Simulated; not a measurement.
# H₂F (doublet): from Hartree-Fock to the top rungs at distance H1–H2 along a hydrogen transfer = 0.745 Å, cc-pVDZ, part 2 of 2

Gaussian basis; cc-pVDZ, core rule «outside noble gas», up to 1 orbitals frozen.

## Step 13: CASSCF and MRCISD+Q, 9 electrons in 6 orbitals

in.yaml reads:

```yaml
crystal:
  periodic: [false, false, false]
  atoms:
    - {symbol: H, position_ang: [0.000000, 0.000000, -0.882000]}
    - {symbol: H, position_ang: [0.000000, 0.000000, -0.137000]}
    - {symbol: F, position_ang: [0.000000, 0.000000, 1.019000]}
basis:
  gaussian: {orbitals: cc-pVDZ}
magnetization: {spin_polarized: false, initial_magnetization: 1}
correlation: {method: fic_mrcisd_q, electrons: outside_noble_gas, active_space: {window: {electrons: 9, orbitals: 6}, shells: [{species: F, l: s, shell: 2}, {species: F, l: p, shell: 2}, {species: H, l: s, shell: 1}]}}
```

Launch:

```
$ dft run in.yaml --threads 1 --pin off --events-out ev --progress --plain --max-ram 5632MiB --backend cpu
```

What it wrote, cut to the lines that bear on the results:

```text
Functional definition: HF
  name "HF"
  cite "Fock, Z. Phys. 61, 126 (1930) doi:10.1007/BF01340294"
  parent pbe
[...]
347 factors; integrals over basis functions are off by at most 1.8e-7 eV
[...]
mean field -2733.33740147 eV, -100.4482967813 hartree, gradient 2.0e-6 eV, S^2 0.750000; 3 other end points of the search recorded, 0 dependent functions left out
reference -2733.33740147 eV, -100.4482967813 hartree; 6, 5 occupied and 18, 19 virtual orbitals, 347 factors
state -2734.28003044 eV, -100.4829377569 hartree
contracted CI cycle   1: correlation 0.00000000 eV, 0.0000000000 hartree, residual 2.83e1 eV
contracted CI cycle   2: correlation -4.87472412 eV, -0.1791428072 hartree, residual 4.41e0 eV
contracted CI cycle   3: correlation -5.04200168 eV, -0.1852901443 hartree, residual 1.04e0 eV
contracted CI cycle   4: correlation -5.05236386 eV, -0.1856709472 hartree, residual 2.37e-1 eV
contracted CI cycle   5: correlation -5.05283494 eV, -0.1856882592 hartree, residual 4.77e-2 eV
contracted CI cycle   6: correlation -5.05285356 eV, -0.1856889433 hartree, residual 9.87e-3 eV
contracted CI cycle   7: correlation -5.05285434 eV, -0.1856889721 hartree, residual 1.80e-3 eV
contracted CI cycle   8: correlation -5.05285437 eV, -0.1856889730 hartree, residual 3.22e-4 eV
state -2734.28003044 eV, -100.4829377569 hartree; corrected -2739.52926353 eV, -100.6758435151 hartree
Total energy: -2739.52926353 eV, -100.6758435151 hartree
Checks for a lower state left out: starts, orbital_swaps
```

It took 0.48 s on 1 thread of AMD EPYC 7R13, shared host.

From the report: 32 determinants; active occupations 2.00, 2.00, 2.00, 1.97, 1.00, 0.03.

## Step 14: CASSCF and MRCISD+Q(relaxed), 9 electrons in 6 orbitals

in.yaml reads:

```yaml
crystal:
  periodic: [false, false, false]
  atoms:
    - {symbol: H, position_ang: [0.000000, 0.000000, -0.882000]}
    - {symbol: H, position_ang: [0.000000, 0.000000, -0.137000]}
    - {symbol: F, position_ang: [0.000000, 0.000000, 1.019000]}
basis:
  gaussian: {orbitals: cc-pVDZ}
magnetization: {spin_polarized: false, initial_magnetization: 1}
correlation: {method: fic_mrcisd_q_relaxed, electrons: outside_noble_gas, active_space: {window: {electrons: 9, orbitals: 6}, shells: [{species: F, l: s, shell: 2}, {species: F, l: p, shell: 2}, {species: H, l: s, shell: 1}]}}
```

Launched as before.

What it wrote, cut to the lines that bear on the results:

```text
Functional definition: HF
  name "HF"
  cite "Fock, Z. Phys. 61, 126 (1930) doi:10.1007/BF01340294"
  parent pbe
[...]
347 factors; integrals over basis functions are off by at most 1.8e-7 eV
[...]
mean field -2733.33740147 eV, -100.4482967813 hartree, gradient 2.0e-6 eV, S^2 0.750000; 3 other end points of the search recorded, 0 dependent functions left out
reference -2733.33740147 eV, -100.4482967813 hartree; 6, 5 occupied and 18, 19 virtual orbitals, 347 factors
state -2734.28003044 eV, -100.4829377569 hartree
contracted CI cycle   1: correlation 0.00000000 eV, 0.0000000000 hartree, residual 2.83e1 eV
contracted CI cycle   2: correlation -4.87472412 eV, -0.1791428072 hartree, residual 4.66e0 eV
contracted CI cycle   3: correlation -5.05793571 eV, -0.1858757088 hartree, residual 1.66e0 eV
contracted CI cycle   4: correlation -5.08314436 eV, -0.1868021098 hartree, residual 4.60e-1 eV
contracted CI cycle   5: correlation -5.08507227 eV, -0.1868729592 hartree, residual 1.60e-1 eV
contracted CI cycle   6: correlation -5.08531353 eV, -0.1868818253 hartree, residual 4.50e-2 eV
contracted CI cycle   7: correlation -5.08533079 eV, -0.1868824596 hartree, residual 1.23e-2 eV
contracted CI cycle   8: correlation -5.08533221 eV, -0.1868825118 hartree, residual 4.20e-3 eV
contracted CI cycle   9: correlation -5.08533242 eV, -0.1868825195 hartree, residual 1.70e-3 eV
contracted CI cycle  10: correlation -5.08533245 eV, -0.1868825205 hartree, residual 5.11e-4 eV
state -2734.28003044 eV, -100.4829377569 hartree; corrected -2739.56634180 eV, -100.6772061163 hartree
Total energy: -2739.56634180 eV, -100.6772061163 hartree
Checks for a lower state left out: starts, orbital_swaps
```

It took 0.52 s on 1 thread of AMD EPYC 7R13, shared host.

From the report: 32 determinants; active occupations 2.00, 2.00, 2.00, 1.97, 1.00, 0.03.

## Step 15: CASSCF and NEVPT2, 9 electrons in 6 orbitals

in.yaml reads:

```yaml
crystal:
  periodic: [false, false, false]
  atoms:
    - {symbol: H, position_ang: [0.000000, 0.000000, -0.882000]}
    - {symbol: H, position_ang: [0.000000, 0.000000, -0.137000]}
    - {symbol: F, position_ang: [0.000000, 0.000000, 1.019000]}
basis:
  gaussian: {orbitals: cc-pVDZ}
magnetization: {spin_polarized: false, initial_magnetization: 1}
correlation: {method: sc_nevpt2, electrons: outside_noble_gas, active_space: {window: {electrons: 9, orbitals: 6}, shells: [{species: F, l: s, shell: 2}, {species: F, l: p, shell: 2}, {species: H, l: s, shell: 1}]}}
```

The command is unchanged.

What it wrote:

```text
Functional definition: HF
  name "HF"
  cite "Fock, Z. Phys. 61, 126 (1930) doi:10.1007/BF01340294"
  parent pbe
  exchange = exact_x
  correlation = 0
347 factors; integrals over basis functions are off by at most 1.8e-7 eV
mean field evaluation 1: about -2731.8811 eV, gradient 2.0e1 eV
mean field evaluation 2: about -2731.8814 eV, gradient 2.0e1 eV
mean field evaluation 4: about -2733.2104 eV, gradient 2.8e0 eV
mean field evaluation 8: about -2733.3373 eV, gradient 8.0e-2 eV
mean field evaluation 16: about -2731.9551 eV, gradient 2.4e-3 eV
mean field evaluation 32: about -2733.3374 eV, gradient 2.0e-6 eV
mean field -2733.33740147 eV, -100.4482967813 hartree, gradient 2.0e-6 eV, S^2 0.750000; 3 other end points of the search recorded, 0 dependent functions left out
reference -2733.33740147 eV, -100.4482967813 hartree; 6, 5 occupied and 18, 19 virtual orbitals, 347 factors
state -2734.28003044 eV, -100.4829377569 hartree
state -2734.28003044 eV, -100.4829377569 hartree; corrected -2738.79406689 eV, -100.6488255368 hartree
Total energy: -2738.79406689 eV, -100.6488255368 hartree
Checks for a lower state left out: starts, orbital_swaps
```

It took 0.31 s on 1 thread of AMD EPYC 7R13, shared host.

From the report: 32 determinants; active occupations 2.00, 2.00, 2.00, 1.97, 1.00, 0.03.

## Step 16: Natural occupations

Natural occupations of the CASSCF valence state about the gap (report; correlated orbitals 1 to 6): 2.000, 2.000, 1.999, 1.971, 1.001, 0.030. The count of effectively unpaired electrons, Σ n²(2 − n)², is 1.01; a single determinant of this spin has 1.

## Step 17: All levels against the top one

The yardstick is UCCSDTQ, where the cluster series has nearly closed. Rows without a time come out of other runs: HF, MP2 and CCSD of CCSD(T), CCSDT of CCSDT(Q), CASSCF and MRCISD of the multireference runs. The times of RCCSD(T), UCCSD(T) include forces.

Differences are taken before rounding.

```csv
method,energy from the lowest RHF (kcal/mol),from UCCSDTQ (kcal/mol),time
RHF,0.00,+143.87,
UHF,-8.30,+135.57,
RMP2,-132.01,+11.86,
UMP2,-131.21,+12.66,
CISD,-135.58,+8.29,0.6 s
RCCSD,-141.88,+1.99,
UCCSD,-142.07,+1.80,
RCCSD(T),-143.49,+0.38,0.76 s
UCCSD(T),-143.51,+0.36,0.82 s
BCCD(T),-143.48,+0.40,0.71 s
RCCSDT,-143.62,+0.25,
UCCSDT,-143.64,+0.23,
RCCSDT(Q),-143.88,0.00,4.3 s
UCCSDT(Q),-143.88,0.00,3.7 s
RCCSDTQ,-143.86,+0.01,12 s (GPU)
UCCSDTQ,-143.87,0,17 s (GPU)
CASSCF pair,-20.21,+123.66,
NEVPT2 pair,-135.77,+8.10,0.15 s
MRCISD pair,-137.99,+5.88,
MRCISD+Q pair,-142.66,+1.22,0.3 s
CASSCF valence,-21.74,+122.13,
NEVPT2 valence,-125.83,+18.04,0.31 s
MRCISD valence,-138.26,+5.61,
MRCISD+Q valence,-142.79,+1.08,0.48 s
MRCISD+Q(relaxed) valence,-143.64,+0.23,0.52 s
```

Some runs used a GPU and others CPU threads alone; cost is compared among the CPU runs only.

Among the levels timed on like hardware, those that no quicker one beats, quickest first: NEVPT2 pair (0.15 s, +8.10 kcal/mol); MRCISD+Q pair (0.3 s, +1.22 kcal/mol); MRCISD+Q valence (0.48 s, +1.08 kcal/mol); MRCISD+Q(relaxed) valence (0.52 s, +0.23 kcal/mol); UCCSDT(Q) (3.7 s, 0.00 kcal/mol); RCCSDT(Q) (4.3 s, 0.00 kcal/mol). Runs this short are mostly start-up, so their order is noise.

## Step 18: What came out

This closing draws on all 2 parts.

| quantity | value |
| --- | --- |
| UCCSDTQ below the RHF energy | -6.2389 eV |
| RMP2 from UCCSDTQ | +11.86 kcal/mol |
| UMP2 from UCCSDTQ | +12.66 kcal/mol |
| RCCSD from UCCSDTQ | +1.99 kcal/mol |
| RCCSD(T) from UCCSDTQ | +0.38 kcal/mol |
| UCCSD(T) from UCCSDTQ | +0.36 kcal/mol |
| RCCSDT(Q) from UCCSDTQ | 0.00 kcal/mol |
| UCCSDT(Q) from UCCSDTQ | 0.00 kcal/mol |
| NEVPT2 pair from UCCSDTQ | +8.10 kcal/mol |
| MRCISD+Q pair from UCCSDTQ | +1.22 kcal/mol |
| NEVPT2 valence from UCCSDTQ | +18.04 kcal/mol |
| levels within 1 kcal/mol (43 meV) | RCCSD(T), UCCSD(T), BCCD(T), RCCSDT, UCCSDT, RCCSDT(Q), UCCSDT(Q), RCCSDTQ, MRCISD+Q(relaxed) valence |
| T1 diagnostic | 0.035 |
| effectively unpaired electrons | 1.01 |

What this shows: RCCSD(T) misses by +0.38 kcal/mol, 0.3 % of the correlation energy. One determinant dominates. Of the multireference levels listed MRCISD+Q(relaxed) valence comes nearest in total energy (+0.23 kcal/mol), which doesn't show that its space is the better one. These misses are within one basis, not against nature; the frozen cores of restricted and unrestricted runs differ, which can shift their rows.
